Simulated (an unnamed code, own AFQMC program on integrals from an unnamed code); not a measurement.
# CH₂N (doublet): quantum Monte Carlo beside coupled cluster at distance N1–C2 = 1.393 Å, cc-pVDZ

How near does AFQMC come to the top of the ladder for CH₂N (doublet)?

Method: cc-pVDZ, frozen cores; program: unnamed code, Gaussian basis, and an in-house AFQMC program on its integrals; all values are calculated.

To be run: PBE (unrestricted); r2SCAN (unrestricted); PBE0 (unrestricted); B3LYP (unrestricted); wB97M-V (unrestricted); B2PLYP (unrestricted); CCSD(T) on UHF; CCSDT(Q) on UHF; Phaseless AFQMC, CISD trial on UHF; Phaseless AFQMC, single-determinant trial on UHF; Free-projection AFQMC, CISD trial on UHF.

1 further run of the same task is left out (it didn't finish).

### 1 What is computed

The geometry derives from a PBE0/def2-TZVP stationary point (not a proven minimum). One bond is set to the value named and the two fragments are kept rigid.

4 atoms, charge 0, spin multiplicity 2.

Atoms are counted from 1 here; the program's logs count them from 0.

Bond lengths: N1–C2 1.393 Å, C2–H3 1.099 Å, C2–H4 1.099 Å. Angles: N1–C2–H3 121.4°, N1–C2–H4 121.4°, H3–C2–H4 117.1°.

### 2 PBE (unrestricted)

in.yaml reads:

```yaml
crystal:
  periodic: [false, false, false]
  atoms:
    - {symbol: N, position_ang: [0.000000, 0.000000, 0.738193]}
    - {symbol: C, position_ang: [0.000000, 0.000000, -0.654807]}
    - {symbol: H, position_ang: [0.000000, -0.937350, -1.227736]}
    - {symbol: H, position_ang: [0.000000, 0.937349, -1.227736]}
basis:
  gaussian: {orbitals: cc-pVDZ}
magnetization: {spin_polarized: true, initial_magnetization: 1}
hamiltonian: {xc: {name: PBE}}
output: {orbitals: {seedname: orbitals}}
```

The run is started by

```
dft run in.yaml --threads 1 --pin off --events-out ev --progress --plain --max-ram 1382MiB
```

Log:

```text
Functional definition: PBE
  name "PBE"
  cite "Perdew, Burke & Ernzerhof, Phys. Rev. Lett. 77, 3865 (1996) doi:10.1103/PhysRevLett.77.3865"
  parent pbe
  parameter kappa = 0.804
  parameter beta = 0.06672455060314922
  exchange = pbe_x(kappa = kappa, mu = beta*pi^2/3)
  correlation = pbe_c(beta = beta)
494 factors; their error is unknown
mean field evaluation 1: about -2551.7443 eV, gradient 1.9e1 eV
mean field evaluation 2: about -2551.3023 eV, gradient 2.1e1 eV
mean field evaluation 4: about -2553.7384 eV, gradient 1.7e0 eV
mean field evaluation 8: about -2553.7382 eV, gradient 3.8e-2 eV
mean field evaluation 16: about -2553.7382 eV, gradient 7.6e-6 eV
mean field -2553.73824630 eV, -93.8481495654 hartree, gradient 7.4e-6 eV, S^2 0.766189; 0 other end points of the search recorded, 0 dependent functions left out
reference -2553.73826444 eV, -93.8481502322 hartree; 8, 7 occupied and 30, 31 virtual orbitals, 494 factors
Total energy: -2553.73826444 eV, -93.8481502322 hartree
```

Run time: 0.51 s. Hardware: 1 thread of Intel Xeon Platinum 8488C (Sapphire Rapids), shared host.

From the report: ⟨S²⟩ of the determinant 0.766 (pure doublet: 0.75).

### 3 r2SCAN (unrestricted)

Changes to in.yaml since step 2:

```diff
@@ -10,3 +10,2 @@
 magnetization: {spin_polarized: true, initial_magnetization: 1}
-hamiltonian: {xc: {name: PBE}}
-output: {orbitals: {seedname: orbitals}}
+hamiltonian: {xc: {name: r2SCAN}}
```

Launched as before.

Log:

```text
Functional definition: r2SCAN
  name "r2SCAN"
  cite "Furness, Kaplan, Ning, Perdew & Sun, J. Phys. Chem. Lett. 11, 8208 (2020) doi:10.1021/acs.jpclett.0c02405"
  cite "Furness, Kaplan, Ning, Perdew & Sun, J. Phys. Chem. Lett. 11, 9248 (2020) doi:10.1021/acs.jpclett.0c03077"
  parent r2scan
  parameter k0 = 0.174
  parameter k1 = 0.065
  parameter a1 = 4.9479
  exchange = r2scan_x(k0 = k0, k1 = k1, a1 = a1)
  correlation = r2scan_c
494 factors; their error is unknown
mean field evaluation 1: about -2553.9537 eV, gradient 1.7e1 eV
mean field evaluation 2: about -2554.2582 eV, gradient 1.5e1 eV
mean field evaluation 4: about -2555.4414 eV, gradient 2.9e0 eV
mean field evaluation 8: about -2555.4977 eV, gradient 1.1e-1 eV
mean field evaluation 16: about -2555.4793 eV, gradient 1.9e-4 eV
mean field -2555.47930415 eV, -93.9121322614 hartree, gradient 2.4e-5 eV, S^2 0.800573; 0 other end points of the search recorded, 0 dependent functions left out
reference -2555.47930974 eV, -93.9121324670 hartree; 8, 7 occupied and 30, 31 virtual orbitals, 494 factors
Total energy: -2555.47930974 eV, -93.9121324670 hartree
```

Run time: 0.93 s. Hardware: 1 thread of Intel Xeon Platinum 8488C (Sapphire Rapids), shared host.

From the report: ⟨S²⟩ of the determinant 0.801 (pure doublet: 0.75).

### 4 PBE0 (unrestricted)

Changes to in.yaml since step 3:

```diff
@@ -10,2 +10,3 @@
 magnetization: {spin_polarized: true, initial_magnetization: 1}
-hamiltonian: {xc: {name: r2SCAN}}
+hamiltonian: {xc: {name: PBE0}}
+output: {orbitals: {seedname: orbitals}}
```

Launched as before.

Log:

```text
Functional definition: PBE0
  name "PBE0"
  cite "Adamo & Barone, J. Chem. Phys. 110, 6158 (1999) doi:10.1063/1.478522"
  cite "Perdew, Burke & Ernzerhof, Phys. Rev. Lett. 77, 3865 (1996) doi:10.1103/PhysRevLett.77.3865"
  parent pbe
  parameter a = 0.25
  parameter kappa = 0.804
  parameter beta = 0.06672455060314922
  exchange = (1 - a)*pbe_x(kappa = kappa, mu = beta*pi^2/3) + a*exact_x
  correlation = pbe_c(beta = beta)
354 factors; integrals over basis functions are off by at most 9.6e-4 eV
mean field evaluation 1: about -2552.6892 eV, gradient 1.4e1 eV
mean field evaluation 2: about -2553.1542 eV, gradient 1.1e1 eV
mean field evaluation 4: about -2553.7863 eV, gradient 2.0e0 eV
mean field evaluation 8: about -2553.8110 eV, gradient 2.2e-1 eV
mean field evaluation 16: about -2553.8172 eV, gradient 7.3e-5 eV
mean field -2553.81720478 eV, -93.8510512362 hartree, gradient 7.3e-5 eV, S^2 0.798749; 0 other end points of the search recorded, 0 dependent functions left out
reference -2553.81721902 eV, -93.8510517593 hartree; 8, 7 occupied and 30, 31 virtual orbitals, 354 factors
Total energy: -2553.81721902 eV, -93.8510517593 hartree
```

Run time: 0.51 s. Hardware: 1 thread of Intel Xeon Platinum 8488C (Sapphire Rapids), shared host.

From the report: ⟨S²⟩ of the determinant 0.799 (pure doublet: 0.75).

### 5 B3LYP (unrestricted)

Changes to in.yaml since step 4:

```diff
@@ -10,3 +10,2 @@
 magnetization: {spin_polarized: true, initial_magnetization: 1}
-hamiltonian: {xc: {name: PBE0}}
-output: {orbitals: {seedname: orbitals}}
+hamiltonian: {xc: {name: B3LYP}}
```

The command is unchanged.

Log, shortened:

```text
Functional definition: B3LYP
  name "B3LYP"
  cite "Stephens, Devlin, Chabalowski & Frisch, J. Phys. Chem. 98, 11623 (1994) doi:10.1021/j100096a001"
  cite "Becke, Phys. Rev. A 38, 3098 (1988) doi:10.1103/PhysRevA.38.3098"
  cite "Lee, Yang & Parr, Phys. Rev. B 37, 785 (1988) doi:10.1103/PhysRevB.37.785"
  cite "Vosko, Wilk & Nusair, Can. J. Phys. 58, 1200 (1980) doi:10.1139/p80-159"
[...]
354 factors; integrals over basis functions are off by at most 9.6e-4 eV
[...]
mean field -2556.95868219 eV, -93.9664984015 hartree, gradient 1.2e-5 eV, S^2 0.781881; 0 other end points of the search recorded, 0 dependent functions left out
reference -2556.95882264 eV, -93.9665035629 hartree; 8, 7 occupied and 30, 31 virtual orbitals, 354 factors
Total energy: -2556.95882264 eV, -93.9665035629 hartree
```

Wall time 0.51 s (1 thread of Intel Xeon Platinum 8488C (Sapphire Rapids), shared host).

From the report: ⟨S²⟩ of the determinant 0.782 (pure doublet: 0.75).

### 6 wB97M-V (unrestricted)

Changes to in.yaml since step 5:

```diff
@@ -10,2 +10,3 @@
 magnetization: {spin_polarized: true, initial_magnetization: 1}
-hamiltonian: {xc: {name: B3LYP}}
+hamiltonian: {xc: {name: wB97M-V}}
+output: {orbitals: {seedname: orbitals}}
```

Launched as before.

Log, shortened:

```text
Functional definition: wB97M-V
  name "wB97M-V"
  cite "Mardirossian & Head-Gordon, J. Chem. Phys. 144, 214110 (2016) doi:10.1063/1.4952647"
  cite "Becke, J. Chem. Phys. 107, 8554 (1997) doi:10.1063/1.475007"
  cite "Vydrov & Van Voorhis, J. Chem. Phys. 133, 244103 (2010) doi:10.1063/1.3521275"
  # Of w^i u^j: cxij and so on, Table III.
[...]
  gx(w, u) = 1 - cx + cx01*u + cx10*w
  gss(w, u) = css00 + css04*u^4 + css10*w + css20*w^2 + css43*w^4*u^3
  gos(w, u) = cos00 + cos10*w + (cos20 + cos21*u)*w^2 + (cos60 + cos61*u)*w^6
[...]
      + integral(e_c_pw_mod_opposite_spin*gos(b97_w_opposite, b97_u_opposite)) + vv10(b, c)
354 factors; integrals over basis functions are off by at most 9.6e-4 eV
109 factors; integrals over basis functions are off by at most 9.0e-6 eV
[...]
mean field -2555.71290202 eV, -93.9207168247 hartree, gradient 3.3e-5 eV, S^2 0.788754; 0 other end points of the search recorded, 0 dependent functions left out
reference -2555.71292396 eV, -93.9207176310 hartree; 8, 7 occupied and 30, 31 virtual orbitals, 354 factors
Total energy: -2555.71292396 eV, -93.9207176310 hartree
```

Wall time 1.4 s (1 thread of Intel Xeon Platinum 8488C (Sapphire Rapids), shared host).

From the report: ⟨S²⟩ of the determinant 0.789 (pure doublet: 0.75).

### 7 B2PLYP (unrestricted)

Changes to in.yaml since step 6:

```diff
@@ -10,3 +10,3 @@
 magnetization: {spin_polarized: true, initial_magnetization: 1}
-hamiltonian: {xc: {name: wB97M-V}}
-output: {orbitals: {seedname: orbitals}}
+hamiltonian: {xc: {name: B2PLYP}}
+correlation: {electrons: outside_noble_gas}
```

Launched as before.

Log, shortened:

```text
Functional definition: B2PLYP
  name "B2PLYP"
  cite "Grimme, J. Chem. Phys. 124, 034108 (2006) doi:10.1063/1.2148954"
  cite "Becke, Phys. Rev. A 38, 3098 (1988) doi:10.1103/PhysRevA.38.3098"
  cite "Lee, Yang & Parr, Phys. Rev. B 37, 785 (1988) doi:10.1103/PhysRevB.37.785"
[...]
354 factors; integrals over basis functions are off by at most 9.6e-4 eV
[...]
mean field -2551.85248294 eV, -93.7788490402 hartree, gradient 4.4e-6 eV, S^2 0.940258; 0 other end points of the search recorded, 0 dependent functions left out
2 core orbitals not correlated: weight in the atoms' cores, before any rotation towards them, 1.000 or more for the frozen orbitals, at most 0.000 for the correlated occupied ones
reference -2551.85257522 eV, -93.7788524315 hartree; 6, 5 occupied and 30, 31 virtual orbitals, 354 factors
second order -8.78438142 eV of doubles, -0.00000000 eV of singles
Total energy: -2554.22435820 eV, -93.8660138485 hartree
```

Run time: 0.63 s. Hardware: 1 thread of Intel Xeon Platinum 8488C (Sapphire Rapids), shared host.

From the report: ⟨S²⟩ of the determinant 0.940 (pure doublet: 0.75).

### 8 CCSD(T) on UHF

Changes to in.yaml since step 7:

```diff
@@ -10,3 +10,2 @@
 magnetization: {spin_polarized: true, initial_magnetization: 1}
-hamiltonian: {xc: {name: B2PLYP}}
-correlation: {electrons: outside_noble_gas}
+correlation: {method: ccsd_t, electrons: outside_noble_gas, hamiltonian_folder: ham}
```

Launched as before.

Log, shortened:

```text
Functional definition: HF
  name "HF"
  cite "Fock, Z. Phys. 61, 126 (1930) doi:10.1007/BF01340294"
  parent pbe
[...]
354 factors; integrals over basis functions are off by at most 9.6e-4 eV
[...]
mean field -2542.28492431 eV, -93.4272477457 hartree, gradient 1.3e-6 eV, S^2 1.284225; 6 other end points of the search recorded, 0 dependent functions left out
determinant -2542.28492431 eV, -93.4272477457 hartree, with singles and doubles -2549.90378682 eV, -93.7072357786 hartree
determinant -2541.65278809 eV, -93.4040171680 hartree, with singles and doubles -2549.87867244 eV, -93.7063128423 hartree
determinant -2539.15555637 eV, -93.3122455951 hartree, with singles and doubles -2545.74036575 eV, -93.5542328767 hartree
determinant -2538.97977998 eV, -93.3057859318 hartree, with singles and doubles -2546.48084087 eV, -93.5814448352 hartree
determinant -2542.28492431 eV, -93.4272477457 hartree, with singles and doubles -2549.92147534 eV, -93.7078858197 hartree
determinant -2541.65278809 eV, -93.4040171680 hartree, with singles and doubles -2549.88892380 eV, -93.7066895730 hartree
determinant -2541.64407178 eV, -93.4036968495 hartree, with singles and doubles -2549.90665880 eV, -93.7073413221 hartree
determinant -2541.64407178 eV, -93.4036968495 hartree, with singles and doubles -2549.90860515 eV, -93.7074128493 hartree
2 core orbitals not correlated: weight in the atoms' cores, before any rotation towards them, 1.000 or more for the frozen orbitals, at most 0.000 for the correlated occupied ones
reference -2542.28492431 eV, -93.4272477457 hartree; 6, 5 occupied and 30, 31 virtual orbitals, 354 factors
second order -6.28144545 eV of doubles, -0.00000000 eV of singles
cycle   1  -7.63655094 eV  change    8.4e-8 eV  update   2.8e-6
perturbative correction -0.28427666 eV, -0.0104469746 hartree
Total energy: -2550.20575191 eV, -93.7183327912 hartree
```

Wall time 2.1 s (1 thread of Intel Xeon Platinum 8488C (Sapphire Rapids), shared host).

From the report: ⟨S²⟩ of the determinant 1.284 (pure doublet: 0.75); correlation -7.9208 eV; T1 0.070; largest double amplitude 0.18. The determinant is far from a pure spin state, so its energy mixes those of several spin states (harmless only where they are near-degenerate, as at dissociation).

This run also writes the integrals to the folder ham.

(Continued in part 2 of 2.)
